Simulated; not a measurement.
Task: Ge (diamond, Fd-3m) is relaxed with the unnamed program at the r²SCAN level (PAW). What lattice parameters of the conventional cell result?

Result: a = 5.672 Å.

Task: Is it a metal or does it have a gap at this level?

Result: A gap of 0.37 eV, direct.

Measured, for comparison: gap (eV) 0.79 [indirect; static lattice; as given in Anna Miglio, Véronique Brousseau-Couture, Emile Godbout et al., npj Computational Materials (2020), arXiv:2011.12765] against 0.37; a (Å) 5.644 [static lattice; 0 K; as given in Daniel Mejia-Rodriguez, S. B. Trickey, Physical review. B. (2018), arXiv:1807.09216] against 5.672. The calculation is for a static lattice.

The cell was relaxed with r²SCAN under the symmetry of its start; phonons on a q-mesh show no instability. Spin–orbit coupling is left out.

Potentials: the earlier of the program's two PAW sets. The files were generated under PBE; for other functionals the program regenerates the frozen cores, and for LDA and PBEsol the local potential too.
